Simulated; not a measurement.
1T (CdI2-type) SnS2: LDA at its full settings (plane-wave cutoff 520 eV, 12×12×6 k mesh (along the axes of the cell as run), Fermi–Dirac smearing 0.01 eV, scalar-relativistic PAW data made under PBE) and at cheaper ones, in a cell of 3 atoms with Γ-centred meshes.

```tsv
level and setting	equilibrium lattice constant a (Å)	lattice parameter c (Å)	bulk modulus (GPa)
LDA	3.632	5.700	27.6
LDA (Γ point alone)	5.702	1.817	63.0
LDA (2×2×2 k mesh)	3.999	4.043	89.0
LDA (4×4×4 k mesh)	[?]	[?]	29.0
```

Q: Estimate the withheld entries.

A: 
- LDA (4×4×4 k mesh), equilibrium lattice constant a (Å): 3.654
- LDA (4×4×4 k mesh), lattice parameter c (Å): 5.632

Largest shifts from the full settings: lattice constant a +57 % (LDA (Γ point alone)), against a difference of -0.38 % of the full result from the reference 3.646 Å (measured, room temperature, not corrected to a static lattice, our sources range from 3.640 to 3.650; as tabulated in Lima et al. (2018), arXiv:1803.05430); lattice parameter c -68 % (LDA (Γ point alone)), against a difference of -3.28 % of the full result from the reference 5.893 Å (measured, room temperature, no zero-point or thermal correction; as tabulated in Lima et al. (2018), arXiv:1803.05430); bulk modulus +222 % (LDA (2×2×2 k mesh)).

The full settings aren't shown to be converged themselves.

Caveats: LDA has no dispersion term either, though it tends to give short spacings of layers, chains or molecules (LDA, LDA (Γ point alone), LDA (2×2×2 k mesh), LDA (4×4×4 k mesh)). The program's density-functional and Hartree–Fock values are scalar-relativistic unless marked +SOC, with PAW data made under PBE.

Run with cheap settings on purpose, which may leave them unconverged: LDA (2×2×2 k mesh), LDA (4×4×4 k mesh), LDA (Γ point alone). With the Γ point alone and the 2×2×2 mesh, the gap between the layers collapsed in the relaxation. This is an artefact of too few k-points, and the bulk moduli of these two rows belong to the collapsed cells, not to layered SnS2.
